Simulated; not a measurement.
# BH (triplet): correlated methods under varied settings at distance B1–H2 = 2.674 Å

Aim: run BH (triplet) at one geometry under a spread of methods and options, and see what each costs and gives.

Computed with an electronic-structure code, Gaussian basis. Level: the settings change from run to run.

17 further runs of the same task are left out: 10 that didn't finish, 7 set aside as unsound or not needed.

### Step 1. The geometry

The geometry derives from a PBE0/def2-TZVP stationary point (not a proven minimum). One bond is set to the value named and the two fragments are kept rigid.

2 atoms, charge 0, spin multiplicity 3.

Atoms are counted from 1 here; the program's logs count them from 0.

No contacts short enough for the rule that draws bonds.

### Step 2. MP2 on ROHF/def2-SVP

in.yaml

```yaml
crystal:
  periodic: [false, false, false]
  atoms:
    - {symbol: B, position_ang: [0.000000, 0.000000, 0.000000]}
    - {symbol: H, position_ang: [0.000000, 0.000000, 2.674000]}
basis:
  gaussian: {orbitals: def2-SVP}
magnetization: {spin_polarized: false, initial_magnetization: 2}
hamiltonian: {pseudopotentials: {relativity: none}}
correlation: {method: mp2, electrons: outside_noble_gas}
accuracy: high
output: {forces: true}
```

Command:

```bash
$ dft run in.yaml --threads 1 --pin off --events-out ev --progress --plain --max-ram 2393MiB
```

The log of the run:

```text
Functional definition: HF
  name "HF"
  cite "Fock, Z. Phys. 61, 126 (1930) doi:10.1007/BF01340294"
  parent pbe
  exchange = exact_x
  correlation = 0
330 factors; integrals over basis functions are off by at most 3.5e-9 eV
mean field evaluation 1: about -679.3960 eV, gradient 6.0e0 eV
mean field evaluation 2: about -679.3969 eV, gradient 6.0e0 eV
mean field evaluation 4: about -680.1767 eV, gradient 4.0e-1 eV
mean field evaluation 8: about -680.1777 eV, gradient 4.5e-4 eV
mean field evaluation 16: about -680.1777 eV, gradient 3.3e-3 eV
mean field evaluation 32: about -679.9174 eV, gradient 2.1e-8 eV
mean field -680.17765582 eV, -24.9960678104 hartree, gradient 3.1e-8 eV, S^2 2.000000; 8 other end points of the search recorded, 0 dependent functions left out
mean field evaluation 64: about -679.6256 eV, gradient 5.8e0 eV
mean field evaluation 96: about -680.0299 eV, gradient 1.4e0 eV
1 core orbitals not correlated: weight in the atoms' cores, before any rotation towards them, 1.000 or more for the frozen orbitals, at most 0.000 for the correlated occupied ones
reference -680.17765582 eV, -24.9960678104 hartree; 3, 1 occupied and 15, 17 virtual orbitals, 330 factors
second order -1.01440471 eV of doubles, -0.05837597 eV of singles
the calculation of the forces begins
Total energy: -681.25043651 eV, -25.0354917735 hartree
Atom 0 at     0.000000     0.000000     0.000000 Å, force    -0.000000    -0.000000    -0.002445 eV/Å
Atom 1 at     0.000000     0.000000     2.674000 Å, force     0.000000     0.000000     0.002445 eV/Å
Dipole moment:    -0.000000    -0.000000     0.013087 e Å
```

Run time: 0.33 s. Hardware: 1 thread of Arm Neoverse N1, shared host.

### Step 3. CCSD(T)/cc-pVDZ

in.yaml

```yaml
crystal:
  periodic: [false, false, false]
  atoms:
    - {symbol: B, position_ang: [0.000000, 0.000000, 0.000000]}
    - {symbol: H, position_ang: [0.000000, 0.000000, 2.674000]}
basis:
  gaussian: {orbitals: cc-pVDZ}
magnetization: {spin_polarized: false, initial_magnetization: 2}
hamiltonian: {xc: {name: r2SCAN}}
correlation: {method: ccsd_t, electrons: valence}
scf: {lower_state_search: off}
```

Launched as before.

The log of the run:

```text
Functional definition: r2SCAN
  name "r2SCAN"
  cite "Furness, Kaplan, Ning, Perdew & Sun, J. Phys. Chem. Lett. 11, 8208 (2020) doi:10.1021/acs.jpclett.0c02405"
  cite "Furness, Kaplan, Ning, Perdew & Sun, J. Phys. Chem. Lett. 11, 9248 (2020) doi:10.1021/acs.jpclett.0c03077"
  parent r2scan
  parameter k0 = 0.174
  parameter k1 = 0.065
  parameter a1 = 4.9479
  exchange = r2scan_x(k0 = k0, k1 = k1, a1 = a1)
  correlation = r2scan_c
these checks for a lower state are left out or cut short: stability, starts, cluster_reference, orbital_swaps, neighbouring_geometries, increment
177 factors; integrals over basis functions are off by at most 9.7e-4 eV
mean field evaluation 1: about -683.8101 eV, gradient 3.1e0 eV
mean field evaluation 2: about -683.8101 eV, gradient 3.1e0 eV
mean field evaluation 4: about -683.9541 eV, gradient 8.3e-1 eV
mean field evaluation 8: about -683.9541 eV, gradient 8.3e-1 eV
mean field evaluation 16: about -683.9592 eV, gradient 2.3e-6 eV
mean field -683.95916439 eV, -25.1350356872 hartree, gradient 2.3e-6 eV, S^2 2.000000; 0 other end points of the search recorded, 0 dependent functions left out
1 core orbitals not correlated: weight in the atoms' cores, before any rotation towards them, 1.000 or more for the frozen orbitals, at most 0.000 for the correlated occupied ones
reference -680.86164159 eV, -25.0212038238 hartree; 3, 1 occupied and 15, 17 virtual orbitals, 177 factors
second order -1.07031606 eV of doubles, -0.12788578 eV of singles
cycle   1  -1.56064575 eV  change   -3.6e-1 eV  update   6.2e-2
cycle   2  -1.78771990 eV  change   -2.3e-1 eV  update   3.0e-2
cycle   3  -1.80219746 eV  change   -1.4e-2 eV  update   6.7e-3
cycle   4  -1.80587942 eV  change   -3.7e-3 eV  update   1.6e-3
cycle   5  -1.80579945 eV  change    8.0e-5 eV  update   1.1e-3
cycle   6  -1.80525385 eV  change    5.5e-4 eV  update   8.2e-4
cycle   7  -1.80629718 eV  change   -1.0e-3 eV  update   4.1e-4
cycle   8  -1.80598102 eV  change    3.2e-4 eV  update   1.7e-4
cycle   9  -1.80583014 eV  change    1.5e-4 eV  update   8.0e-5
cycle  10  -1.80592528 eV  change   -9.5e-5 eV  update   3.9e-5
cycle  11  -1.80593831 eV  change   -1.3e-5 eV  update   2.5e-5
cycle  12  -1.80591837 eV  change    2.0e-5 eV  update   1.5e-5
cycle  13  -1.80592304 eV  change   -4.7e-6 eV  update   5.2e-6
cycle  14  -1.80592521 eV  change   -2.2e-6 eV  update   1.5e-6
perturbative correction -0.02693723 eV, -0.0009899251 hartree
Total energy: -682.69450403 eV, -25.0885602761 hartree
Checks for a lower state left out: stability, starts, cluster_reference, orbital_swaps, neighbouring_geometries, increment
```

Wall time 1.1 s (1 thread of Arm Neoverse N1, shared host).

From the report: correlation -1.8329 eV; T1 0.033; largest double amplitude 0.11. The orbitals are Kohn-Sham ones, so correlation energy and T1 don't compare with those on Hartree-Fock orbitals.

### Step 4. MP2 on UHF/6-31G*

in.yaml

```yaml
crystal:
  periodic: [false, false, false]
  atoms:
    - {symbol: B, position_ang: [0.000000, 0.000000, 0.000000]}
    - {symbol: H, position_ang: [0.000000, 0.000000, 2.674000]}
basis:
  gaussian: {orbitals: "6-31G*"}
magnetization: {spin_polarized: true, initial_magnetization: 2}
correlation: {method: mp2, electrons: outside_noble_gas}
output: {forces: true}
```

Launched as before.

The log of the run:

```text
Functional definition: HF
  name "HF"
  cite "Fock, Z. Phys. 61, 126 (1930) doi:10.1007/BF01340294"
  parent pbe
  exchange = exact_x
  correlation = 0
173 factors; integrals over basis functions are off by at most 3.1e-4 eV
mean field evaluation 1: about -680.3110 eV, gradient 5.9e0 eV
mean field evaluation 2: about -680.3120 eV, gradient 5.9e0 eV
mean field evaluation 4: about -680.8326 eV, gradient 2.2e-1 eV
mean field evaluation 8: about -680.8351 eV, gradient 2.1e-2 eV
mean field evaluation 16: about -680.8351 eV, gradient 2.5e-2 eV
mean field evaluation 32: about -680.6978 eV, gradient 1.4e0 eV
mean field evaluation 64: about -680.5796 eV, gradient 3.0e-1 eV
mean field -680.83510242 eV, -25.0202285273 hartree, gradient 3.1e-6 eV, S^2 2.019153; 12 other end points of the search recorded, 0 dependent functions left out
1 core orbitals not correlated: weight in the atoms' cores, before any rotation towards them, 1.000 or more for the frozen orbitals, at most 0.000 for the correlated occupied ones
reference -680.83510242 eV, -25.0202285273 hartree; 3, 1 occupied and 13, 15 virtual orbitals, 173 factors
second order -0.98858015 eV of doubles, -0.00000000 eV of singles
the calculation of the forces begins
Total energy: -681.82368257 eV, -25.0565581776 hartree
Atom 0 at     0.000000     0.000000     0.000000 Å, force    -0.000000     0.000000    -0.049250 eV/Å
Atom 1 at     0.000000     0.000000     2.674000 Å, force     0.000000     0.000000     0.049250 eV/Å
Dipole moment:    -0.000000     0.000000     0.029409 e Å
```

Run time: 0.21 s. Hardware: 1 thread of Arm Neoverse N1, shared host.

From the report: ⟨S²⟩ of the determinant 2.019 (pure triplet: 2.00).

### Step 5. CASCI(4,8)/cc-pVDZ

in.yaml

```yaml
crystal:
  periodic: [false, false, false]
  atoms:
    - {symbol: B, position_ang: [0.000000, 0.000000, 0.000000]}
    - {symbol: H, position_ang: [0.000000, 0.000000, 2.674000]}
basis:
  gaussian: {orbitals: cc-pVDZ, point_charges: [{charge: -0.50, position_ang: [3.337, -0.147, -0.846]}]}
magnetization: {spin_polarized: false, initial_magnetization: 2}
correlation: {active_space: {window: {electrons: 4, orbitals: 8}, fixed_orbitals: true, states: [{multiplicity: 3, weights: [1, 1]}, {multiplicity: 5, weights: [1]}]}}
```

The command is unchanged.

The log of the run:

```text
Functional definition: HF
  name "HF"
  cite "Fock, Z. Phys. 61, 126 (1930) doi:10.1007/BF01340294"
  parent pbe
  exchange = exact_x
  correlation = 0
307 factors; integrals over basis functions are off by at most 1.1e-7 eV
mean field evaluation 1: about -680.2994 eV, gradient 6.0e0 eV
mean field evaluation 2: about -680.3003 eV, gradient 6.0e0 eV
mean field evaluation 4: about -681.0558 eV, gradient 4.0e-1 eV
mean field evaluation 8: about -681.0568 eV, gradient 1.5e-4 eV
mean field evaluation 16: about -681.0408 eV, gradient 7.7e-1 eV
mean field evaluation 32: about -680.9188 eV, gradient 1.4e-1 eV
mean field evaluation 64: about -680.9055 eV, gradient 2.3e-2 eV
mean field -681.05682456 eV, -25.0283766658 hartree, gradient 1.8e-6 eV, S^2 2.000000; 9 other end points of the search recorded, 0 dependent functions left out
reference -681.05682456 eV, -25.0283766658 hartree; 4, 2 occupied and 15, 17 virtual orbitals, 307 factors
state -682.03889250 eV, -25.0644669967 hartree
state -681.87560270 eV, -25.0584662074 hartree
state -678.86526327 eV, -24.9478382738 hartree
Total energy: -680.92658616 eV, -25.0235904926 hartree
```

Wall time 0.27 s (1 thread of Arm Neoverse N1, shared host).

From the report: 784 determinants; active occupations (of the averaged states) 1.60, 1.00, 0.68, 0.68, 0.03, 0.00, 0.00, 0.00.

### Step 6. HF/cc-pVTZ-DK

in.yaml

```yaml
crystal:
  periodic: [false, false, false]
  atoms:
    - {symbol: B, position_ang: [0.000000, 0.000000, 0.000000]}
    - {symbol: H, position_ang: [0.000000, 0.000000, 2.674000]}
basis:
  gaussian: {orbitals: cc-pVTZ-DK, fitting: {mean_field: def2-universal-jkfit}}
magnetization: {spin_polarized: false, initial_magnetization: 2}
hamiltonian: {xc: hf}
scf: {lower_state_search: full}
output: {forces: true, orbitals: {seedname: orbitals}}
```

Launched as before.

The log of the run:

```text
Functional definition: HF
  name "HF"
  cite "Fock, Z. Phys. 61, 126 (1930) doi:10.1007/BF01340294"
  parent pbe
  exchange = exact_x
  correlation = 0
93 factors; integrals over basis functions are off by at most 1.5e0 eV
mean field evaluation 1: about -680.2727 eV, gradient 6.1e0 eV
mean field evaluation 2: about -681.1319 eV, gradient 2.4e0 eV
mean field evaluation 4: about -681.2091 eV, gradient 1.5e-1 eV
mean field evaluation 8: about -681.0716 eV, gradient 9.4e-1 eV
mean field evaluation 16: about -680.9449 eV, gradient 6.3e-1 eV
mean field evaluation 32: about -680.9708 eV, gradient 1.9e-1 eV
mean field evaluation 64: about -680.4305 eV, gradient 5.8e0 eV
mean field -681.20935298 eV, -25.0339819817 hartree, gradient 1.5e-5 eV, S^2 2.000000; 6 other end points of the search recorded, 0 dependent functions left out
the calculation of the forces begins
reference -681.20935298 eV, -25.0339819817 hartree; 4, 2 occupied and 40, 42 virtual orbitals, 93 factors
Total energy: -681.20935298 eV, -25.0339819817 hartree
Relativity: scalar
Atom 0 at     0.000000     0.000000     0.000000 Å, force    -0.000000    -0.000000    -0.044537 eV/Å
Atom 1 at     0.000000     0.000000     2.674000 Å, force     0.000000     0.000000     0.044537 eV/Å
Dipole moment:    -0.000000     0.000000     0.020777 e Å
```

Run time: 0.27 s. Hardware: 1 thread of Arm Neoverse N1, shared host.

### Step 7. CASSCF(4,9)/def2-SVPD

in.yaml

```yaml
crystal:
  periodic: [false, false, false]
  atoms:
    - {symbol: B, position_ang: [0.000000, 0.000000, 0.000000]}
    - {symbol: H, position_ang: [0.000000, 0.000000, 2.674000]}
basis:
  gaussian: {orbitals: def2-SVPD}
magnetization: {spin_polarized: false, initial_magnetization: 2}
correlation: {active_space: {window: {electrons: 4, orbitals: 9}, states: [{multiplicity: 3, weights: [0.5, 1, 1]}], root: 0}}
output: {forces: true}
```

Launched as before.

The log of the run:

```text
Functional definition: HF
  name "HF"
  cite "Fock, Z. Phys. 61, 126 (1930) doi:10.1007/BF01340294"
  parent pbe
  exchange = exact_x
  correlation = 0
461 factors; integrals over basis functions are off by at most 2.5e-7 eV
mean field evaluation 1: about -679.3823 eV, gradient 6.0e0 eV
mean field evaluation 2: about -679.3826 eV, gradient 6.0e0 eV
mean field evaluation 4: about -680.1847 eV, gradient 4.5e-1 eV
mean field evaluation 8: about -680.1844 eV, gradient 6.2e-4 eV
mean field evaluation 16: about -680.1844 eV, gradient 1.9e-6 eV
mean field evaluation 32: about -679.9268 eV, gradient 7.9e-2 eV
mean field evaluation 64: about -679.9268 eV, gradient 1.2e-6 eV
mean field -680.18444688 eV, -24.9963173771 hartree, gradient 6.9e-6 eV, S^2 2.000000; 9 other end points of the search recorded, 0 dependent functions left out
reference -680.18444688 eV, -24.9963173771 hartree; 4, 2 occupied and 24, 26 virtual orbitals, 461 factors
state -681.47265315 eV, -25.0436580844 hartree
state -681.47265314 eV, -25.0436580842 hartree
state -681.40770229 eV, -25.0412711845 hartree
an earlier search ended where averaged states of different weights were degenerate, so these states were given the mean of their weights and the orbitals were optimised with it
the calculation of the forces begins
Total energy: -681.47265315 eV, -25.0436580844 hartree
Atom 0 at     0.000000     0.000000     0.000000 Å, force    -0.000000     0.000000    -0.022463 eV/Å
Atom 1 at     0.000000     0.000000     2.674000 Å, force     0.000000    -0.000000     0.022463 eV/Å
Dipole moment:    -0.000000     0.000000     0.014655 e Å
```

Wall time 5.5 s (1 thread of Arm Neoverse N1, shared host).

From the report: 1,296 determinants; active occupations (of the averaged states) 1.88, 1.00, 0.43, 0.34, 0.34, 0.00, 0.00, 0.00, 0.00.

### Step 8. All runs side by side

| level | correlated | functions | energy (eV) | time |
| --- | --- | --- | --- | --- |
| MP2 on ROHF/def2-SVP | outside noble gas | 19 | -681.2504 | 0.33 s |
| CCSD(T)/cc-pVDZ (on r2SCAN orbitals) | valence | 19 | -682.6945 | 1.1 s |
| MP2 on UHF/6-31G* | outside noble gas | 17 | -681.8237 | 0.21 s |
| CASCI(4,8)/cc-pVDZ (mean of several states, beside a point charge) |  | 19 | -680.9266 | 0.27 s |
| HF/cc-pVTZ-DK |  | 44 | -681.2094 | 0.27 s |
| CASSCF(4,9)/def2-SVPD (lowest root of an average) |  | 28 | -681.4727 | 5.5 s |

### Step 9. Outcome

| quantity | value |
| --- | --- |
| runs | 6 |
| quickest | MP2 on UHF/6-31G*, 0.21 s |
| slowest | CASSCF(4,9)/def2-SVPD (lowest root of an average), 5.5 s |

**Reading.** Total energies in different bases, with other cores or another treatment of relativity can't be set against each other. CASSCF(4,9)/def2-SVPD (lowest root of an average) took 26 times as long as MP2 on UHF/6-31G*; the jobs differ in more than the method.
